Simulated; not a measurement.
According to PBEsol (plane waves, PAW), Nb in the bcc (W type) structure (Im-3m) relaxes to a = 3.270 Å.

Electronic character: metallic (no gap).

The bulk modulus is 181 GPa. The relaxed-ion elastic constants in GPa are C11 = 265, C12 = 142, C44 = 15.7. The elastic constants imply a Debye temperature near 233 K.

Measured, for comparison: a (Å) 3.294 [static lattice; 0 K; as given in Daniel Mejia-Rodriguez, S. B. Trickey, Physical review. B. (2018), arXiv:1807.09216] against 3.270; B₀ (GPa) 173 [static lattice; 0 K; as given in Daniel Mejia-Rodriguez, S. B. Trickey, Physical review. B. (2018), arXiv:1807.09216] against 181; C11 (GPa) 253 [0 K or low temperature; 4 K; as given in Rui Wang, Xiaoxiao Ma, Linfeng Zhang et al., Physical Review Materials (2022), arXiv:2209.12322] against 265. The calculation is for a static lattice.

Symmetry was held in the PBEsol relaxation. No spin polarisation was allowed. As this level gives no gap, shear constants depend on the k-mesh and smearing (Fermi–Dirac, 0.1 eV here). On the denser mesh and wider smearing of the elastic run this cell carries a stress of 0.5 GPa. Spin–orbit coupling is left out wherever it is not named.

Potentials: the later of the program's two PAW sets.
